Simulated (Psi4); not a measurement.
# SVWN5/cc-pVDZ run of C3H6 (propene)

Aim: the vertical ionisation energy of C3H6 (propene) at SVWN5/cc-pVDZ, from 2 runs. 

Program for the calculation: Psi4 1.11.

**The experiment to reproduce.**

From NIST CCCBDB, for the gas: dipole moment 0.36 D.

The results are compared with them further down.

### 1 The system as given

The species is C3H6 (9 atoms), meant as a singlet with charge 0. SMILES: `C=CC`. Geometry: relaxed at PBE0-D4/def2-TZVP.

Bond lengths: C1–C2 1.325 Å, C2–C3 1.490 Å, C1–H4 1.086 Å, C1–H5 1.084 Å, C2–H6 1.088 Å, C3–H7 1.095 Å, C3–H8 1.095 Å, C3–H9 1.092 Å. Some angles: C1–C2–C3 125.1°, C1–C2–H6 118.7°, C3–C2–H6 116.2°, C2–C1–H4 121.4°, C2–C1–H5 121.6°, C2–C3–H7 111.0°, C2–C3–H8 111.0°, C2–C3–H9 111.5°, H4–C1–H5 117.0°, H7–C3–H8 106.6°.

### 2 A single-point energy at SVWN5/cc-pVDZ

Contents of job.dat:

```
memory 1600 mb

molecule {
  0 1
  C
  C 1 1.325456
  C 2 1.489709 1 125.10552
  H 1 1.08593 2 121.40526 3 0.01461
  H 1 1.08373 4 116.99948 2 -179.99505
  H 2 1.08849 1 118.71729 5 0.01561
  H 3 1.094585 2 111.01457 6 -59.19719
  H 3 1.09466 7 106.56977 2 -120.99905
  H 3 1.091697 7 108.30056 8 -116.32554
  symmetry c1
  no_reorient
  no_com
}

set basis cc-pVDZ
set puream true
set e_convergence 1e-09
set d_convergence 1e-08
set scf_type pk
set dft_radial_points 99
set dft_spherical_points 590

e_tot = energy('scf', dft_functional={"name": "SVWN5", "x_functionals": {"LDA_X": {}}, "c_functionals": {"LDA_C_VWN": {}}})
```

Started as:

```console
$ psi4 job.dat job.out -n 1
```

job.out, shortened:

```text
[...]
  Running in c1 symmetry.
[...]
  Nuclear repulsion =   70.998131704016544
[...]
  Multiplicity = 1
[...]
  Nalpha       = 12
  Nbeta        = 12
[...]
    Number of basis functions: 72
[...]
   @RKS iter   1:  -116.29063732667404   -8.56489e-03   1.25315e-02 DIIS/ADIIS
[...]
   @RKS iter  11:  -116.76659090959464   -9.18021e-12   6.69135e-09 DIIS
[...]
    Orbital Energies [Eh]
    ---------------------
    Doubly Occupied:
       1A     -9.782786     2A     -9.774290     3A     -9.766813
       4A     -0.708934     5A     -0.613117     6A     -0.490894
       7A     -0.416015     8A     -0.372666     9A     -0.366625
      10A     -0.323008    11A     -0.298012    12A     -0.227478
[...]
  @RKS Final Energy:  -116.76659090959464
   => Energetics <=
    Nuclear Repulsion Energy =             70.9981317040165436
    One-Electron Energy =                -297.3926136517288796
    Two-Electron Energy =                 126.9462892540983603
    DFT Exchange-Correlation Energy =     -17.3183982159806646
    Empirical Dispersion Energy =           0.0000000000000000
    VV10 Nonlocal Energy =                  0.0000000000000000
    Total Energy =                       -116.7665909095946404
[...]
 Multipole Moments:
 ------------------------------------------------------------------------------------
     Multipole            Electronic (a.u.)      Nuclear  (a.u.)        Total (a.u.)
 ------------------------------------------------------------------------------------
 L = 1.  Multiply by 2.5417464519 to convert [e a0] to [Debye]
 Dipole X            :          0.0002103           -0.0002276           -0.0000173
 Dipole Y            :          0.9193510           -0.9783208           -0.0589697
 Dipole Z            :         -0.5904192            0.7647536            0.1743344
 Magnitude           :                                                    0.1840378
[...]
```

Run time: 9.6 s. Hardware: 1 thread of Intel Xeon Platinum 8488C (Sapphire Rapids), shared host; peak memory 0.56 GiB.

### 3 The doublet cation at the same level

Contents of c3h6.py:

```python
import psi4

psi4.set_memory('1600 MB')
psi4.set_num_threads(1)
psi4.core.set_output_file('output.dat', False)

molecule = psi4.geometry("""
1 2
C     -1.129400     0.554100    -0.580200
C      0.157600     0.266300    -0.447400
C      0.744900    -0.543600     0.656400
H     -1.864800     0.202700     0.137400
H     -1.495500     1.149800    -1.408200
H      0.857000     0.641500    -1.192300
H      1.261600    -1.425300     0.264300
H      1.490400     0.033400     1.212800
H     -0.021900    -0.879100     1.357300
symmetry c1
""")

psi4.set_options({
    'basis': 'cc-pVDZ',
    'reference': 'uks',
    'puream': True,
    'e_convergence': 1e-09,
    'd_convergence': 1e-08,
    'scf_type': 'pk',
    'dft_radial_points': 99,
    'dft_spherical_points': 590,
    'maxiter': 200,
})

e = psi4.energy("scf", dft_functional={"name": "SVWN5", "x_functionals": {"LDA_X": {}}, "c_functionals": {"LDA_C_VWN": {}}}, molecule=molecule)
print(f'total energy {e:.8f} hartree = {e * 27.211386:.5f} eV')
```

Started as:

```console
$ python c3h6.py
```

output.dat, shortened:

```text
[...]
  Running in c1 symmetry.
[...]
  Nuclear repulsion =   70.998120861376321
[...]
  Multiplicity = 2
[...]
  Nalpha       = 12
  Nbeta        = 11
[...]
    Number of basis functions: 72
[...]
   @UKS iter   1:  -116.14515151694704    1.36920e-01   9.47308e-03 ADIIS/DIIS
[...]
   @UKS iter  12:  -116.40294768746428   -3.90799e-12   5.64695e-09 DIIS
[...]
   @S^2 Observed:                7.509872353E-01
[...]
    Orbital Energies [Eh]
    ---------------------
    Alpha Occupied:
       1A    -10.095407     2A    -10.088061     3A    -10.022085
       4A     -1.009740     5A     -0.885405     6A     -0.762714
       7A     -0.692415     8A     -0.648338     9A     -0.627045
      10A     -0.578828    11A     -0.557814    12A     -0.534484
    Alpha Virtual:
      13A     -0.316694    14A     -0.156824    15A     -0.138716
      16A     -0.115217    17A     -0.091836    18A     -0.087961
      19A     -0.081945    20A     -0.003902    21A      0.074035
      22A      0.121595    23A      0.141928    24A      0.146288
      25A      0.191643    26A      0.230350    27A      0.243675
[...]
  @UKS Final Energy:  -116.40294768746428
   => Energetics <=
    Nuclear Repulsion Energy =             70.9981208613763215
    One-Electron Energy =                -290.7919733025231608
    Two-Electron Energy =                 120.4013133889283154
    DFT Exchange-Correlation Energy =     -17.0104086352457529
    Empirical Dispersion Energy =           0.0000000000000000
    VV10 Nonlocal Energy =                  0.0000000000000000
    Total Energy =                       -116.4029476874642768
[...]
 Multipole Moments:
 ------------------------------------------------------------------------------------
     Multipole            Electronic (a.u.)      Nuclear  (a.u.)        Total (a.u.)
 ------------------------------------------------------------------------------------
 L = 1.  Multiply by 2.5417464519 to convert [e a0] to [Debye]
 Dipole X            :         -0.6302140            0.5462822           -0.0839317
 Dipole Y            :          0.7615568           -0.6666794            0.0948774
 Dipole Z            :         -1.0195754            0.8939091           -0.1256663
 Magnitude           :                                                    0.1784328
[...]
```

On the terminal:

```text
Memory set to   1.490 GiB by Python driver.
  Threads set to 1 by Python driver.
total energy -116.40294769 hartree = -3167.48554 eV
```

Run time: 15 s. Hardware: 1 thread of Intel Xeon Platinum 8488C (Sapphire Rapids), shared host; peak memory 0.56 GiB.

### 4 Outcome

At SVWN5/cc-pVDZ:

```
                                          quantity          value
                        singlet C3H6: total energy  -116.76659 Eh
                       singlet C3H6: dipole moment         0.47 D
                         singlet C3H6: HOMO energy       -6.19 eV
                         singlet C3H6: LUMO energy       -0.49 eV
                       singlet C3H6: HOMO–LUMO gap        5.70 eV
                      doublet cation: total energy  -116.40295 Eh
doublet cation: HOMO energy (highest over α and β)      -14.54 eV
 doublet cation: LUMO energy (lowest over α and β)      -13.56 eV
                              doublet cation: ⟨S²⟩          0.751
vertical ionisation energy (to the doublet cation)       9.895 eV
```

Removing an electron at fixed nuclei costs 9.90 eV (228 kcal/mol). The negative HOMO energy of the first species, 6.19 eV, lies 3.71 eV below that difference. At SVWN5/cc-pVDZ: Experiment gives 0.36 D for the dipole moment (NIST CCCBDB), so the computed value is 0.11 D (30 %) too high.
